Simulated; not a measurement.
# CHPSi+ (doublet): correlated methods under varied settings, part 2 of 2

Gaussian basis; the settings change from run to run.

## (7) MRCISD+Q(5,4)/STO-3G

Input file in.yaml:

```yaml
crystal:
  periodic: [false, false, false]
  atoms:
    - {symbol: C, position_ang: [0.000000, -0.067716, -0.064015]}
    - {symbol: P, position_ang: [0.000000, 0.084627, 1.593591]}
    - {symbol: Si, position_ang: [0.000000, -0.017314, -1.798234]}
    - {symbol: H, position_ang: [0.000000, -1.311212, 1.898587]}
basis:
  gaussian: {orbitals: STO-3G}
total_charge: 1
magnetization: {spin_polarized: false, initial_magnetization: 1}
correlation: {method: fic_mrcisd_q, electrons: outside_noble_gas, active_space: {window: {electrons: 5, orbitals: 4}, states: [{multiplicity: 2, weights: [1, 1]}]}}
```

Run with:

```console
dft run in.yaml --threads 1 --pin off --events-out ev --progress --plain --max-ram 2393MiB
```

Log:

```text
Functional definition: HF
  name "HF"
  cite "Fock, Z. Phys. 61, 126 (1930) doi:10.1007/BF01340294"
  parent pbe
  exchange = exact_x
  correlation = 0
420 factors; integrals over basis functions are off by at most 2.7e-8 eV
mean field evaluation 1: about -17962.5848 eV, gradient 2.1e1 eV
mean field evaluation 2: about -17962.6109 eV, gradient 2.1e1 eV
mean field evaluation 4: about -17964.6506 eV, gradient 2.0e0 eV
mean field evaluation 8: about -17964.7634 eV, gradient 1.2e-1 eV
mean field evaluation 16: about -17962.5679 eV, gradient 3.6e0 eV
mean field evaluation 32: about -17964.7630 eV, gradient 9.8e-7 eV
mean field -17964.76302165 eV, -660.1928640918 hartree, gradient 2.1e-6 eV, S^2 0.750000; 5 other end points of the search recorded, 0 dependent functions left out
reference -17964.76302165 eV, -660.1928640918 hartree; 18, 17 occupied and 6, 7 virtual orbitals, 420 factors
state -17965.81571930 eV, -660.2315500168 hartree
state -17963.48856890 eV, -660.1460288173 hartree
contracted CI cycle   1: correlation 0.00000000 eV, 0.0000000000 hartree, residual 1.17e1 eV
contracted CI cycle   2: correlation -3.17952118 eV, -0.1168452481 hartree, residual 3.04e0 eV
contracted CI cycle   3: correlation -3.44888213 eV, -0.1267440805 hartree, residual 9.34e-1 eV
contracted CI cycle   4: correlation -3.47502743 eV, -0.1277049026 hartree, residual 3.63e-1 eV
contracted CI cycle   5: correlation -3.47974541 eV, -0.1278782850 hartree, residual 1.38e-1 eV
contracted CI cycle   6: correlation -3.48052664 eV, -0.1279069949 hartree, residual 5.37e-2 eV
contracted CI cycle   7: correlation -3.48062484 eV, -0.1279106036 hartree, residual 2.15e-2 eV
contracted CI cycle   8: correlation -3.48064126 eV, -0.1279112072 hartree, residual 8.77e-3 eV
contracted CI cycle   9: correlation -3.48064457 eV, -0.1279113286 hartree, residual 4.83e-3 eV
contracted CI cycle  10: correlation -3.48064559 eV, -0.1279113660 hartree, residual 2.73e-3 eV
contracted CI cycle  11: correlation -3.48064588 eV, -0.1279113767 hartree, residual 1.27e-3 eV
state -17965.81571930 eV, -660.2315500168 hartree; corrected -17969.69325024 eV, -660.3740466507 hartree
contracted CI cycle   1: correlation 0.00000000 eV, 0.0000000000 hartree, residual 1.16e1 eV
contracted CI cycle   2: correlation -3.27824459 eV, -0.1204732664 hartree, residual 3.11e0 eV
contracted CI cycle   3: correlation -3.62100247 eV, -0.1330693863 hartree, residual 1.20e0 eV
contracted CI cycle   4: correlation -3.67236840 eV, -0.1349570496 hartree, residual 6.04e-1 eV
contracted CI cycle   5: correlation -3.68519355 eV, -0.1354283650 hartree, residual 2.21e-1 eV
contracted CI cycle   6: correlation -3.68694914 eV, -0.1354928817 hartree, residual 7.60e-2 eV
contracted CI cycle   7: correlation -3.68711604 eV, -0.1354990154 hartree, residual 3.27e-2 eV
contracted CI cycle   8: correlation -3.68715382 eV, -0.1355004038 hartree, residual 1.70e-2 eV
contracted CI cycle   9: correlation -3.68716472 eV, -0.1355008043 hartree, residual 9.26e-3 eV
contracted CI cycle  10: correlation -3.68716811 eV, -0.1355009287 hartree, residual 4.49e-3 eV
contracted CI cycle  11: correlation -3.68716888 eV, -0.1355009572 hartree, residual 1.92e-3 eV
contracted CI cycle  12: correlation -3.68716902 eV, -0.1355009623 hartree, residual 8.08e-4 eV
contracted CI cycle  13: correlation -3.68716904 eV, -0.1355009631 hartree, residual 3.10e-4 eV
state -17963.48856890 eV, -660.1460288173 hartree; corrected -17967.82031848 eV, -660.3052176779 hartree
Total energy: -17968.75678436 eV, -660.3396321643 hartree
```

Wall time 3.6 s (1 thread of Intel Xeon at 2.50GHz, shared host).

From the report: 12 determinants; active occupations (of the averaged states) 1.95, 1.80, 0.73, 0.53.

## (8) HF/6-31G

Input file in.yaml:

```yaml
crystal:
  periodic: [false, false, false]
  atoms:
    - {symbol: C, position_ang: [0.000000, -0.067716, -0.064015]}
    - {symbol: P, position_ang: [0.000000, 0.084627, 1.593591]}
    - {symbol: Si, position_ang: [0.000000, -0.017314, -1.798234]}
    - {symbol: H, position_ang: [0.000000, -1.311212, 1.898587]}
basis:
  gaussian: {orbitals: 6-31G}
total_charge: 1
magnetization: {spin_polarized: true, initial_magnetization: 1}
hamiltonian: {xc: hf}
output: {forces: true, orbitals: {seedname: orbitals}}
```

Same command.

Log:

```text
Functional definition: HF
  name "HF"
  cite "Fock, Z. Phys. 61, 126 (1930) doi:10.1007/BF01340294"
  parent pbe
  exchange = exact_x
  correlation = 0
439 factors; integrals over basis functions are off by at most 2.5e-4 eV
mean field evaluation 1: about -18162.5344 eV, gradient 2.6e1 eV
mean field evaluation 2: about -18162.5412 eV, gradient 2.6e1 eV
mean field evaluation 4: about -18166.5964 eV, gradient 2.5e0 eV
mean field evaluation 8: about -18166.9376 eV, gradient 5.5e-1 eV
mean field evaluation 16: about -18167.0437 eV, gradient 1.7e-5 eV
mean field evaluation 32: about -18163.0510 eV, gradient 8.0e0 eV
mean field evaluation 64: about -18167.0239 eV, gradient 3.6e-1 eV
mean field evaluation 96: about -18163.0181 eV, gradient 6.2e0 eV
mean field evaluation 128: about -18163.9971 eV, gradient 1.1e1 eV
mean field evaluation 160: about -18165.2174 eV, gradient 7.1e-1 eV
mean field evaluation 192: about -18164.7626 eV, gradient 4.7e-1 eV
mean field evaluation 224: about -18160.0614 eV, gradient 5.9e0 eV
mean field -18167.04371871 eV, -667.6265425980 hartree, gradient 2.4e-5 eV, S^2 1.082762; 0 other end points of the search recorded, 0 dependent functions left out
the calculation of the forces begins
reference -18167.04371871 eV, -667.6265425980 hartree; 18, 17 occupied and 19, 20 virtual orbitals, 439 factors
Total energy: -18167.04371871 eV, -667.6265425980 hartree
Atom 0 at     0.000000    -0.067716    -0.064015 Å, force     0.000000    -0.129281     0.544903 eV/Å
Atom 1 at     0.000000     0.084627     1.593591 Å, force     0.000000     0.277534     1.501092 eV/Å
Atom 2 at     0.000000    -0.017314    -1.798234 Å, force    -0.000000     0.057241    -2.175905 eV/Å
Atom 3 at     0.000000    -1.311212     1.898587 Å, force     0.000000    -0.205494     0.129910 eV/Å
Dipole moment:     0.000000    -0.200685    -0.578547 e Å
```

Run time: 4.8 s. Hardware: 1 thread of Intel Xeon at 2.50GHz, shared host.

From the report: ⟨S²⟩ of the determinant 1.083 (pure doublet: 0.75).

## (9) CCSD on UHF/def2-mTZVP

Changes to in.yaml since step 8:

```diff
@@ -8,6 +8,6 @@
 basis:
-  gaussian: {orbitals: 6-31G}
+  gaussian: {orbitals: def2-mTZVP}
 total_charge: 1
 magnetization: {spin_polarized: true, initial_magnetization: 1}
-hamiltonian: {xc: hf}
-output: {forces: true, orbitals: {seedname: orbitals}}
+correlation: {method: ccsd, electrons: outside_noble_gas}
+scf: {lower_state_search: off}
```

Same command.

Log:

```text
Functional definition: HF
  name "HF"
  cite "Fock, Z. Phys. 61, 126 (1930) doi:10.1007/BF01340294"
  parent pbe
  exchange = exact_x
  correlation = 0
these checks for a lower state are left out or cut short: stability, starts, cluster_reference, orbital_swaps, neighbouring_geometries, increment
567 factors; integrals over basis functions are off by at most 1.4e-3 eV
mean field evaluation 1: about -18164.0115 eV, gradient 3.3e1 eV
mean field evaluation 2: about -18164.0188 eV, gradient 3.3e1 eV
mean field evaluation 4: about -18170.0261 eV, gradient 3.4e0 eV
mean field evaluation 8: about -18170.4922 eV, gradient 5.5e-1 eV
mean field evaluation 16: about -18170.5977 eV, gradient 2.3e-3 eV
mean field -18170.59771145 eV, -667.7571494222 hartree, gradient 2.2e-6 eV, S^2 1.071800; 0 other end points of the search recorded, 0 dependent functions left out
11 core orbitals not correlated: weight in the atoms' cores, before any rotation towards them, 1.000 or more for the frozen orbitals, at most 0.000 for the correlated occupied ones
reference -18170.59771145 eV, -667.7571494222 hartree; 7, 6 occupied and 48, 49 virtual orbitals, 567 factors
second order -6.89627670 eV of doubles, -0.00000000 eV of singles
cycle   1  -7.55350451 eV  change   -6.6e-1 eV  update   1.2e-1
cycle   2  -8.02335912 eV  change   -4.7e-1 eV  update   5.4e-2
cycle   3  -8.17718166 eV  change   -1.5e-1 eV  update   4.1e-2
cycle   4  -8.22307571 eV  change   -4.6e-2 eV  update   2.6e-2
cycle   5  -8.25710576 eV  change   -3.4e-2 eV  update   1.4e-2
cycle   6  -8.27020186 eV  change   -1.3e-2 eV  update   6.1e-3
cycle   7  -8.27328244 eV  change   -3.1e-3 eV  update   2.4e-3
cycle   8  -8.27461466 eV  change   -1.3e-3 eV  update   1.2e-3
cycle   9  -8.27494697 eV  change   -3.3e-4 eV  update   6.3e-4
cycle  10  -8.27487785 eV  change    6.9e-5 eV  update   4.0e-4
cycle  11  -8.27502257 eV  change   -1.4e-4 eV  update   2.8e-4
cycle  12  -8.27509117 eV  change   -6.9e-5 eV  update   1.6e-4
cycle  13  -8.27505792 eV  change    3.3e-5 eV  update   7.4e-5
cycle  14  -8.27503498 eV  change    2.3e-5 eV  update   3.6e-5
cycle  15  -8.27500405 eV  change    3.1e-5 eV  update   1.9e-5
cycle  16  -8.27500584 eV  change   -1.8e-6 eV  update   9.7e-6
Total energy: -18178.87271729 eV, -668.0612502779 hartree
Checks for a lower state left out: stability, starts, cluster_reference, orbital_swaps, neighbouring_geometries, increment
```

Run time: 6 s. Hardware: 1 thread of Intel Xeon at 2.50GHz, shared host.

From the report: ⟨S²⟩ of the determinant 1.072 (pure doublet: 0.75); correlation -8.2750 eV; T1 0.061; largest double amplitude 0.08.

## (10) MP2 on ROHF/def2-SVP

Input file in.yaml:

```yaml
crystal:
  periodic: [false, false, false]
  atoms:
    - {symbol: C, position_ang: [0.000000, -0.067716, -0.064015]}
    - {symbol: P, position_ang: [0.000000, 0.084627, 1.593591]}
    - {symbol: Si, position_ang: [0.000000, -0.017314, -1.798234]}
    - {symbol: H, position_ang: [0.000000, -1.311212, 1.898587]}
basis:
  gaussian: {orbitals: def2-SVP}
total_charge: 1
magnetization: {spin_polarized: false, initial_magnetization: 1}
correlation: {method: mp2, electrons: outside_noble_gas}
output: {forces: true}
```

The command is unchanged.

Log:

```text
Functional definition: HF
  name "HF"
  cite "Fock, Z. Phys. 61, 126 (1930) doi:10.1007/BF01340294"
  parent pbe
  exchange = exact_x
  correlation = 0
522 factors; integrals over basis functions are off by at most 1.2e-3 eV
mean field evaluation 1: about -18158.5231 eV, gradient 3.8e1 eV
mean field evaluation 2: about -18158.5255 eV, gradient 3.8e1 eV
mean field evaluation 4: about -18163.4299 eV, gradient 3.4e0 eV
mean field evaluation 8: about -18163.7414 eV, gradient 2.0e-1 eV
mean field evaluation 16: about -18161.7701 eV, gradient 3.3e0 eV
mean field evaluation 32: about -18161.7301 eV, gradient 1.2e-6 eV
mean field evaluation 64: about -18162.1355 eV, gradient 6.4e-5 eV
mean field -18163.74196314 eV, -667.5052053188 hartree, gradient 2.2e-6 eV, S^2 0.750000; 9 other end points of the search recorded, 0 dependent functions left out
mean field evaluation 96: about -18162.9387 eV, gradient 4.6e0 eV
mean field evaluation 128: about -18163.7968 eV, gradient 6.2e-1 eV
11 core orbitals not correlated: weight in the atoms' cores, before any rotation towards them, 1.000 or more for the frozen orbitals, at most 0.000 for the correlated occupied ones
reference -18163.74196314 eV, -667.5052053188 hartree; 7, 6 occupied and 37, 38 virtual orbitals, 522 factors
second order -7.39715837 eV of doubles, -0.05248377 eV of singles
the calculation of the forces begins
mean field evaluation 160: about -18163.7407 eV, gradient 2.1e-2 eV
Total energy: -18171.19160528 eV, -667.7789746178 hartree
Atom 0 at     0.000000    -0.067716    -0.064015 Å, force     0.000000    -0.140945     2.213430 eV/Å
Atom 1 at     0.000000     0.084627     1.593591 Å, force    -0.000000     0.112660    -0.594550 eV/Å
Atom 2 at     0.000000    -0.017314    -1.798234 Å, force    -0.000000     0.068569    -1.494495 eV/Å
Atom 3 at     0.000000    -1.311212     1.898587 Å, force     0.000000    -0.040284    -0.124385 eV/Å
Dipole moment:     0.000000    -0.151618    -0.257712 e Å
```

Run time: 15 s. Hardware: 1 thread of Intel Xeon at 2.50GHz, shared host.

## (11) The runs in one table

Where basis and cores are those of an earlier RCCSDT(Q)/cc-pVDZ run (-18179.3896 eV), and the state is the same kind, the miss against it is given. † marks a result that the program doubts.

```tsv
level	correlated	functions	energy (eV)	from RCCSDT(Q) (meV)	time
NEVPT2(7,4)/6-31G †	all	37	-18171.3613		8 s
CISD/STO-3G (beside a point charge)	outside noble gas	24	-17970.3974		1.5 s
CISD/cc-pVDZ	outside noble gas	55	-18177.7876	1602.0	22 s
CCSD on ROHF/cc-pVDZ (beside a point charge)	outside noble gas	55	-18177.3509		33 s
MP2 on ROHF/cc-pVDZ	outside noble gas	55	-18177.6849	1704.7	16 s
MRCISD+Q(5,4)/STO-3G (mean of several states)	outside noble gas	24	-17968.7568		3.6 s
HF/6-31G		37	-18167.0437		4.8 s
CCSD on UHF/def2-mTZVP	outside noble gas	66	-18178.8727		6 s
MP2 on ROHF/def2-SVP	outside noble gas	55	-18171.1916		15 s
```

## (12) Outcome

The summary covers parts 1 to 2.

| quantity | value |
| --- | --- |
| runs | 9 |
| quickest | CISD/STO-3G (beside a point charge), 1.5 s |
| slowest | CCSD on ROHF/cc-pVDZ (beside a point charge), 33 s |

In words: Total energies in different bases, with other cores or another treatment of relativity can't be set against each other. CCSD on ROHF/cc-pVDZ (beside a point charge) took 22 times as long as CISD/STO-3G (beside a point charge); the jobs differ in more than the method. Among the correlated runs with a miss given, it spans +1602 to +1705 meV.
